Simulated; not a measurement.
**CHSi (doublet): from Hartree-Fock to the top rungs at distance Si1–C2 = 2.356 Å, 6-31G**

How much of the correlation energy of CHSi (doublet) does each wave-function method recover here?

The runs use an electronic-structure code, Gaussian basis; 6-31G, core rule «outside noble gas», up to 6 orbitals frozen.

Plan: UHF; CCSD(T) on natural orbitals of UHF; CCSD(T) on UHF; BCCD(T) on natural orbitals of UHF; CISD; CCSDT(Q) on natural orbitals of UHF; CCSDT(Q) on UHF; CISDTQ; CCSDTQ on natural orbitals of UHF; CASSCF and MRCISD+Q, 3 electrons in 3 orbitals; CASSCF and NEVPT2, 3 electrons in 3 orbitals; CASSCF and MRCISD+Q, 9 electrons in 9 orbitals; CASSCF and NEVPT2, 9 electrons in 9 orbitals; Full CI.

33 further runs of the same task are left out: 8 for a known fault of the program, 23 that didn't finish, 2 set aside as unsound or not needed.

## Step 1: The system

The geometry derives from a PBE0/def2-TZVP stationary point (not a proven minimum). One bond is set to the value named and the two fragments are kept rigid.

3 atoms, charge 0, spin multiplicity 2.

Atoms are counted from 1 here; the program's logs count them from 0.

Bond lengths: Si1–H3 1.500 Å.

In the tables R marks a restricted open-shell determinant and U an unrestricted one; 'pair' is the active space of 3 electrons in 3 orbitals; 'valence' is the active space of 9 electrons in 9 orbitals; energies count from the table's Hartree-Fock row.

## Step 2: UHF

Input file in.yaml:

```yaml
crystal:
  periodic: [false, false, false]
  atoms:
    - {symbol: Si, position_ang: [0.000000, 0.000000, 0.285489]}
    - {symbol: C, position_ang: [0.000000, 0.000000, -2.070511]}
    - {symbol: H, position_ang: [0.000000, 0.000000, 1.785022]}
basis:
  gaussian: {orbitals: 6-31G}
magnetization: {spin_polarized: true, initial_magnetization: 1}
hamiltonian: {xc: hf}
output: {orbitals: {seedname: orbitals}}
```

Launch:

```sh
$ dft run in.yaml --threads 1 --pin off --events-out ev --progress --plain --max-ram 2393MiB
```

Output:

```text
Functional definition: HF
  name "HF"
  cite "Fock, Z. Phys. 61, 126 (1930) doi:10.1007/BF01340294"
  parent pbe
  exchange = exact_x
  correlation = 0
299 factors; integrals over basis functions are off by at most 2.0e-4 eV
mean field evaluation 1: about -8897.2139 eV, gradient 4.7e0 eV
mean field evaluation 2: about -8897.2147 eV, gradient 4.7e0 eV
mean field evaluation 4: about -8897.9642 eV, gradient 3.0e0 eV
mean field evaluation 8: about -8897.9644 eV, gradient 3.0e0 eV
mean field evaluation 16: about -8900.1761 eV, gradient 1.1e-5 eV
mean field evaluation 32: about -8900.1512 eV, gradient 4.9e-1 eV
mean field evaluation 64: about -8898.2643 eV, gradient 1.2e0 eV
mean field evaluation 96: about -8897.4962 eV, gradient 1.8e0 eV
mean field evaluation 128: about -8897.5177 eV, gradient 3.2e-3 eV
mean field evaluation 160: about -8895.4546 eV, gradient 1.3e1 eV
mean field -8900.17609342 eV, -327.0754386771 hartree, gradient 1.1e-5 eV, S^2 1.761210; 7 other end points of the search recorded, 0 dependent functions left out
reference -8900.17609342 eV, -327.0754386771 hartree; 11, 10 occupied and 13, 14 virtual orbitals, 299 factors
Total energy: -8900.17609342 eV, -327.0754386771 hartree
```

Wall time 0.52 s (1 thread of Arm Neoverse V1, shared host).

From the report: ⟨S²⟩ of the determinant 1.761 (pure doublet: 0.75). The determinant is far from a pure spin state, so its energy mixes those of several spin states (harmless only where they are near-degenerate, as at dissociation).

## Step 3: CCSD(T) on natural orbitals of UHF

Edit in.yaml of step 2 so:

```diff
@@ -8,4 +8,3 @@
   gaussian: {orbitals: 6-31G}
-magnetization: {spin_polarized: true, initial_magnetization: 1}
-hamiltonian: {xc: hf}
-output: {orbitals: {seedname: orbitals}}
+magnetization: {spin_polarized: false, initial_magnetization: 1}
+correlation: {method: ccsd_t, electrons: outside_noble_gas}
```

Same command.

Output, shortened:

```text
Functional definition: HF
  name "HF"
  cite "Fock, Z. Phys. 61, 126 (1930) doi:10.1007/BF01340294"
  parent pbe
[...]
299 factors; integrals over basis functions are off by at most 2.0e-4 eV
[...]
mean field -8898.21189615 eV, -327.0032557588 hartree, gradient 1.8e-6 eV, S^2 0.750000; 17 other end points of the search recorded, 0 dependent functions left out
[...]
determinant -8898.21189615 eV, -327.0032557588 hartree, with singles and doubles -8902.97738620 eV, -327.1783842881 hartree
determinant -8898.13121036 eV, -327.0002906109 hartree, with singles and doubles -8902.90749714 eV, -327.1758159125 hartree
determinant -8897.51036688 eV, -326.9774750339 hartree, with singles and doubles -8902.91930398 eV, -327.1762498059 hartree
determinant -8897.33871241 eV, -326.9711668483 hartree, with singles and doubles -8900.79603234 eV, -327.0982210123 hartree
[...]
determinant -8897.87093289 eV, -326.9907255902 hartree, with singles and doubles -8903.05368442 eV, -327.1811881961 hartree
the reference fills the natural orbitals of an unrestricted determinant, so it is not stationary
unrestricted determinant -8900.17609342 eV, -327.0754386771 hartree, S^2 1.7612
6 core orbitals not correlated: weight in the atoms' cores, before any rotation towards them, 1.000 or more for the frozen orbitals, at most 0.000 for the correlated occupied ones
reference -8897.87093289 eV, -326.9907255902 hartree; 5, 4 occupied and 13, 14 virtual orbitals, 299 factors
second order -4.02933606 eV of doubles, -0.19858338 eV of singles
cycle   1  -5.18275085 eV  change    6.8e-7 eV  update   3.8e-6
cycle   2  -5.18275152 eV  change   -6.7e-7 eV  update   3.2e-6
perturbative correction -0.31239669 eV, -0.0114803665 hartree
WARN: the results are in doubt because among natural orbitals full CI differs from the method by -0.131 eV
Total energy: -8903.36608110 eV, -327.1926685622 hartree
In doubt: among natural orbitals full CI differs from the method by -0.131 eV
```

It took 2.8 s on 1 thread of Arm Neoverse V1, shared host.

From the report: correlation -5.4951 eV; T1 0.111; largest double amplitude 0.35. Mind the lines of doubt at the end of the log.

## Step 4: CCSD(T) on UHF

Edit in.yaml of step 3 so:

```diff
@@ -8,3 +8,3 @@
   gaussian: {orbitals: 6-31G}
-magnetization: {spin_polarized: false, initial_magnetization: 1}
+magnetization: {spin_polarized: true, initial_magnetization: 1}
 correlation: {method: ccsd_t, electrons: outside_noble_gas}
```

The command is unchanged.

Output, shortened:

```text
Functional definition: HF
  name "HF"
  cite "Fock, Z. Phys. 61, 126 (1930) doi:10.1007/BF01340294"
  parent pbe
[...]
299 factors; integrals over basis functions are off by at most 2.0e-4 eV
[...]
mean field -8900.17609342 eV, -327.0754386771 hartree, gradient 2.5e-6 eV, S^2 1.761210; 30 other end points of the search recorded, 0 dependent functions left out
determinant -8900.17609342 eV, -327.0754386771 hartree, with singles and doubles -8903.03558396 eV, -327.1805230164 hartree
determinant -8899.88434698 eV, -327.0647171932 hartree, with singles and doubles -8902.88215207 eV, -327.1748844984 hartree
determinant -8899.38493714 eV, -327.0463642203 hartree, with singles and doubles -8902.92320863 eV, -327.1763932991 hartree
determinant -8899.01619182 eV, -327.0328130797 hartree, with singles and doubles -8902.06483853 eV, -327.1448487796 hartree
[...]
determinant -8898.21663465 eV, -327.0034298957 hartree, with singles and doubles -8902.96171567 eV, -327.1778084068 hartree
determinant -8897.51770502 eV, -326.9777447054 hartree, with singles and doubles -8902.91952164 eV, -327.1762578046 hartree
6 core orbitals not correlated: weight in the atoms' cores, before any rotation towards them, 1.000 or more for the frozen orbitals, at most 0.000 for the correlated occupied ones
reference -8900.17609342 eV, -327.0754386771 hartree; 5, 4 occupied and 13, 14 virtual orbitals, 299 factors
second order -1.83544229 eV of doubles, -0.00000000 eV of singles
cycle   1  -2.95817029 eV  change   -8.0e-7 eV  update   4.4e-6
[...]
cycle   5  -2.95816591 eV  change    1.7e-6 eV  update   1.2e-6
perturbative correction -0.16920041 eV, -0.0062180005 hartree
WARN: the results are in doubt because among natural orbitals full CI differs from the method by -0.124 eV
Total energy: -8903.30345974 eV, -327.1903672697 hartree
In doubt: among natural orbitals full CI differs from the method by -0.124 eV
```

Wall time 3.6 s (1 thread of Arm Neoverse V1, shared host).

From the report: ⟨S²⟩ of the determinant 1.761 (pure doublet: 0.75); correlation -3.1274 eV; T1 0.093; largest double amplitude 0.26. The determinant is far from a pure spin state, so its energy mixes those of several spin states (harmless only where they are near-degenerate, as at dissociation). The program marks this result as in doubt; its last lines say why.

## Step 5: BCCD(T) on natural orbitals of UHF

Edit in.yaml of step 4 so:

```diff
@@ -8,3 +8,3 @@
   gaussian: {orbitals: 6-31G}
-magnetization: {spin_polarized: true, initial_magnetization: 1}
-correlation: {method: ccsd_t, electrons: outside_noble_gas}
+magnetization: {spin_polarized: false, initial_magnetization: 1}
+correlation: {method: bccd_t, electrons: outside_noble_gas}
```

Launched as before.

Output, shortened:

```text
Functional definition: HF
  name "HF"
  cite "Fock, Z. Phys. 61, 126 (1930) doi:10.1007/BF01340294"
  parent pbe
[...]
299 factors; integrals over basis functions are off by at most 2.0e-4 eV
[...]
mean field -8898.21189615 eV, -327.0032557588 hartree, gradient 1.8e-6 eV, S^2 0.750000; 17 other end points of the search recorded, 0 dependent functions left out
[...]
determinant -8898.21189615 eV, -327.0032557588 hartree, with singles and doubles -8902.97738620 eV, -327.1783842881 hartree
determinant -8898.13121036 eV, -327.0002906109 hartree, with singles and doubles -8902.90749714 eV, -327.1758159125 hartree
determinant -8897.51036688 eV, -326.9774750339 hartree, with singles and doubles -8902.91930398 eV, -327.1762498059 hartree
determinant -8897.33871241 eV, -326.9711668483 hartree, with singles and doubles -8900.79603234 eV, -327.0982210123 hartree
[...]
determinant -8897.87093289 eV, -326.9907255902 hartree, with singles and doubles -8903.05368442 eV, -327.1811881961 hartree
the reference fills the natural orbitals of an unrestricted determinant, so it is not stationary
unrestricted determinant -8900.17609342 eV, -327.0754386771 hartree, S^2 1.7612
6 core orbitals not correlated: weight in the atoms' cores, before any rotation towards them, 1.000 or more for the frozen orbitals, at most 0.000 for the correlated occupied ones
reference -8897.87093289 eV, -326.9907255902 hartree; 5, 4 occupied and 13, 14 virtual orbitals, 299 factors
second order -4.02933606 eV of doubles, -0.19858338 eV of singles
cycle   1  -5.08665312 eV  change    9.6e-2 eV  update   8.1e-2
[...]
cycle  23  -5.13202371 eV  change    5.5e-7 eV  update   2.9e-6
perturbative correction -0.31472984 eV, -0.0115661084 hartree
WARN: the results are in doubt because among natural orbitals full CI differs from the method by -0.186 eV
Total energy: -8903.31768644 eV, -327.1908900912 hartree
In doubt: among natural orbitals full CI differs from the method by -0.186 eV
```

Wall time 2.8 s (1 thread of Arm Neoverse V1, shared host).

From the report: correlation -5.4468 eV; largest double amplitude 0.26. Mind the lines of doubt at the end of the log.

## Step 6: CISD

Edit in.yaml of step 5 so:

```diff
@@ -9,2 +9,2 @@
 magnetization: {spin_polarized: false, initial_magnetization: 1}
-correlation: {method: bccd_t, electrons: outside_noble_gas}
+correlation: {active_space: {ras: {orbitals: [4, 1, 13], electrons: 9, max_holes: 2, max_particles: 2}, fixed_orbitals: true}}
```

Same command.

Output:

```text
Functional definition: HF
  name "HF"
  cite "Fock, Z. Phys. 61, 126 (1930) doi:10.1007/BF01340294"
  parent pbe
  exchange = exact_x
  correlation = 0
299 factors; integrals over basis functions are off by at most 2.0e-4 eV
mean field evaluation 1: about -8897.1206 eV, gradient 6.2e0 eV
mean field evaluation 2: about -8897.1213 eV, gradient 6.2e0 eV
mean field evaluation 4: about -8897.4864 eV, gradient 2.5e0 eV
mean field evaluation 8: about -8897.5177 eV, gradient 2.7e0 eV
mean field evaluation 16: about -8898.2119 eV, gradient 2.9e-5 eV
mean field evaluation 32: about -8897.1238 eV, gradient 1.3e1 eV
mean field evaluation 64: about -8897.1693 eV, gradient 2.9e0 eV
mean field evaluation 96: about -8897.6453 eV, gradient 3.2e0 eV
mean field -8898.21189615 eV, -327.0032557588 hartree, gradient 1.8e-6 eV, S^2 0.750000; 12 other end points of the search recorded, 0 dependent functions left out
reference -8898.21189615 eV, -327.0032557588 hartree; 11, 10 occupied and 13, 14 virtual orbitals, 299 factors
state -8902.36347074 eV, -327.1558233109 hartree
Total energy: -8902.36347074 eV, -327.1558233109 hartree
```

Wall time 0.99 s (1 thread of Arm Neoverse V1, shared host).

From the report: 2,264 determinants.

## Step 7: CCSDT(Q) on natural orbitals of UHF

Edit in.yaml of step 6 so:

```diff
@@ -9,2 +9,2 @@
 magnetization: {spin_polarized: false, initial_magnetization: 1}
-correlation: {active_space: {ras: {orbitals: [4, 1, 13], electrons: 9, max_holes: 2, max_particles: 2}, fixed_orbitals: true}}
+correlation: {method: ccsdt_q, electrons: outside_noble_gas}
```

The command is unchanged.

Output, shortened:

```text
Functional definition: HF
  name "HF"
  cite "Fock, Z. Phys. 61, 126 (1930) doi:10.1007/BF01340294"
  parent pbe
[...]
503 factors; integrals over basis functions are off by at most 4.9e-8 eV
[...]
mean field -8898.21195838 eV, -327.0032580458 hartree, gradient 1.8e-6 eV, S^2 0.750000; 17 other end points of the search recorded, 0 dependent functions left out
[...]
determinant -8898.21195838 eV, -327.0032580458 hartree, with singles and doubles -8902.97744653 eV, -327.1783865051 hartree
determinant -8898.13129374 eV, -327.0002936750 hartree, with singles and doubles -8902.90757230 eV, -327.1758186746 hartree
determinant -8897.51045479 eV, -326.9774782644 hartree, with singles and doubles -8902.91937148 eV, -327.1762522864 hartree
determinant -8897.33881395 eV, -326.9711705797 hartree, with singles and doubles -8900.79612695 eV, -327.0982244892 hartree
[...]
determinant -8897.87099110 eV, -326.9907277292 hartree, with singles and doubles -8902.96419861 eV, -327.1778996531 hartree
determinant -8897.87099110 eV, -326.9907277292 hartree, with singles and doubles -8903.05374924 eV, -327.1811905782 hartree
the reference fills the natural orbitals of an unrestricted determinant, so it is not stationary
unrestricted determinant -8900.17616439 eV, -327.0754412853 hartree, S^2 1.7612
6 core orbitals not correlated: weight in the atoms' cores, before any rotation towards them, 1.000 or more for the frozen orbitals, at most 0.000 for the correlated occupied ones
reference -8897.87099110 eV, -326.9907277292 hartree; 5, 4 occupied and 13, 14 virtual orbitals, 503 factors
second order -4.02938468 eV of doubles, -0.19858373 eV of singles
cycle   1  -5.18275560 eV  change    2.6e-6 eV  update   7.5e-2
[...]
cycle  39  -5.54940439 eV  change    1.6e-7 eV  update   2.2e-7
perturbative correction -0.09340872 eV, -0.0034327071 hartree
WARN: these amplitudes may be one of several solutions (largest doubles amplitude 0.37, level shift 2.87 eV)
Total energy: -8903.51380420 eV, -327.1980972860 hartree
```

Run time: 7.5 s. Hardware: 1 thread of Arm Neoverse V1, shared host.

From the report: correlation -5.6428 eV; T1 0.109; largest double amplitude 0.37. The report flags that the cluster equations may have other roots.

## Step 8: CCSDT(Q) on UHF

Edit in.yaml of step 7 so:

```diff
@@ -8,3 +8,3 @@
   gaussian: {orbitals: 6-31G}
-magnetization: {spin_polarized: false, initial_magnetization: 1}
+magnetization: {spin_polarized: true, initial_magnetization: 1}
 correlation: {method: ccsdt_q, electrons: outside_noble_gas}
```

Same command.

Output, shortened:

```text
Functional definition: HF
  name "HF"
  cite "Fock, Z. Phys. 61, 126 (1930) doi:10.1007/BF01340294"
  parent pbe
[...]
503 factors; integrals over basis functions are off by at most 4.9e-8 eV
[...]
mean field -8900.17616439 eV, -327.0754412853 hartree, gradient 2.6e-6 eV, S^2 1.761216; 32 other end points of the search recorded, 0 dependent functions left out
determinant -8900.17616439 eV, -327.0754412853 hartree, with singles and doubles -8903.03565121 eV, -327.1805254877 hartree
determinant -8899.88440246 eV, -327.0647192321 hartree, with singles and doubles -8902.88220786 eV, -327.1748865484 hartree
determinant -8899.38502859 eV, -327.0463675807 hartree, with singles and doubles -8902.92328516 eV, -327.1763961116 hartree
determinant -8899.01629005 eV, -327.0328166896 hartree, with singles and doubles -8902.06492412 eV, -327.1448519251 hartree
[...]
determinant -8898.11720950 eV, -326.9997760888 hartree, with singles and doubles -8903.03345297 eV, -327.1804447038 hartree
determinant -8898.21669832 eV, -327.0034322352 hartree, with singles and doubles -8902.96177490 eV, -327.1778105834 hartree
determinant -8897.51779251 eV, -326.9777479204 hartree, with singles and doubles -8902.91959185 eV, -327.1762603848 hartree
6 core orbitals not correlated: weight in the atoms' cores, before any rotation towards them, 1.000 or more for the frozen orbitals, at most 0.000 for the correlated occupied ones
reference -8900.17616439 eV, -327.0754412853 hartree; 5, 4 occupied and 13, 14 virtual orbitals, 503 factors
second order -1.83545866 eV of doubles, -0.00000000 eV of singles
cycle   1  -2.29921518 eV  change   -4.6e-1 eV  update   9.1e-2
[...]
cycle  44  -3.27595595 eV  change   -7.6e-7 eV  update   3.0e-7
perturbative correction -0.05100843 eV, -0.0018745253 hartree
Total energy: -8903.50312877 eV, -327.1977049713 hartree
```

It took 8.5 s on 1 thread of Arm Neoverse V1, shared host.

From the report: ⟨S²⟩ of the determinant 1.761 (pure doublet: 0.75); correlation -3.3270 eV; T1 0.124; largest double amplitude 0.40. The determinant is far from a pure spin state, so its energy mixes those of several spin states (harmless only where they are near-degenerate, as at dissociation).

## Step 9: CISDTQ

Edit in.yaml of step 8 so:

```diff
@@ -8,3 +8,3 @@
   gaussian: {orbitals: 6-31G}
-magnetization: {spin_polarized: true, initial_magnetization: 1}
-correlation: {method: ccsdt_q, electrons: outside_noble_gas}
+magnetization: {spin_polarized: false, initial_magnetization: 1}
+correlation: {active_space: {ras: {orbitals: [4, 1, 13], electrons: 9, max_holes: 4, max_particles: 4}, fixed_orbitals: true}}
```

The command is unchanged.

Output:

```text
Functional definition: HF
  name "HF"
  cite "Fock, Z. Phys. 61, 126 (1930) doi:10.1007/BF01340294"
  parent pbe
  exchange = exact_x
  correlation = 0
299 factors; integrals over basis functions are off by at most 2.0e-4 eV
mean field evaluation 1: about -8897.1206 eV, gradient 6.2e0 eV
mean field evaluation 2: about -8897.1213 eV, gradient 6.2e0 eV
mean field evaluation 4: about -8897.4864 eV, gradient 2.5e0 eV
mean field evaluation 8: about -8897.5177 eV, gradient 2.7e0 eV
mean field evaluation 16: about -8898.2119 eV, gradient 2.9e-5 eV
mean field evaluation 32: about -8897.1238 eV, gradient 1.3e1 eV
mean field evaluation 64: about -8897.1693 eV, gradient 2.9e0 eV
mean field evaluation 96: about -8897.6453 eV, gradient 3.2e0 eV
mean field -8898.21189615 eV, -327.0032557588 hartree, gradient 1.8e-6 eV, S^2 0.750000; 12 other end points of the search recorded, 0 dependent functions left out
reference -8898.21189615 eV, -327.0032557588 hartree; 11, 10 occupied and 13, 14 virtual orbitals, 299 factors
state -8903.41272054 eV, -327.1943825300 hartree
Total energy: -8903.41272054 eV, -327.1943825300 hartree
```

Wall time 17 s (1 thread of Arm Neoverse V1, shared host).

From the report: 257,642 determinants.

## Step 10: CCSDTQ on natural orbitals of UHF

Edit in.yaml of step 9 so:

```diff
@@ -9,2 +9,2 @@
 magnetization: {spin_polarized: false, initial_magnetization: 1}
-correlation: {active_space: {ras: {orbitals: [4, 1, 13], electrons: 9, max_holes: 4, max_particles: 4}, fixed_orbitals: true}}
+correlation: {method: ccsdtq, electrons: outside_noble_gas}
```

Same command.

Output, shortened:

```text
Functional definition: HF
  name "HF"
  cite "Fock, Z. Phys. 61, 126 (1930) doi:10.1007/BF01340294"
  parent pbe
[...]
503 factors; integrals over basis functions are off by at most 4.9e-8 eV
[...]
mean field -8898.21195838 eV, -327.0032580458 hartree, gradient 1.8e-6 eV, S^2 0.750000; 17 other end points of the search recorded, 0 dependent functions left out
[...]
determinant -8898.21195838 eV, -327.0032580458 hartree, with singles and doubles -8902.97744653 eV, -327.1783865051 hartree
determinant -8898.13129374 eV, -327.0002936750 hartree, with singles and doubles -8902.90757230 eV, -327.1758186746 hartree
determinant -8897.51045479 eV, -326.9774782644 hartree, with singles and doubles -8902.91937148 eV, -327.1762522864 hartree
determinant -8897.33881395 eV, -326.9711705797 hartree, with singles and doubles -8900.79612695 eV, -327.0982244892 hartree
[...]
determinant -8897.87099110 eV, -326.9907277292 hartree, with singles and doubles -8902.96419861 eV, -327.1778996531 hartree
determinant -8897.87099110 eV, -326.9907277292 hartree, with singles and doubles -8903.05374924 eV, -327.1811905782 hartree
the reference fills the natural orbitals of an unrestricted determinant, so it is not stationary
unrestricted determinant -8900.17616439 eV, -327.0754412853 hartree, S^2 1.7612
6 core orbitals not correlated: weight in the atoms' cores, before any rotation towards them, 1.000 or more for the frozen orbitals, at most 0.000 for the correlated occupied ones
reference -8897.87099110 eV, -326.9907277292 hartree; 5, 4 occupied and 13, 14 virtual orbitals, 503 factors
second order -4.02938468 eV of doubles, -0.19858373 eV of singles
cycle   1  -5.18275560 eV  change    2.6e-6 eV  update   7.9e-2
[...]
cycle  40  -5.65166377 eV  change   -2.1e-7 eV  update   4.2e-7
WARN: these amplitudes may be one of several solutions (largest doubles amplitude 0.38, level shift 2.87 eV)
Total energy: -8903.52265487 eV, -327.1984225420 hartree
```

Run time: 1.7 min. Hardware: 1 thread of Arm Neoverse V1, shared host.

From the report: correlation -5.6517 eV; T1 0.119; largest double amplitude 0.38. The report flags that the cluster equations may have other roots.

[end of part 1 of 2]
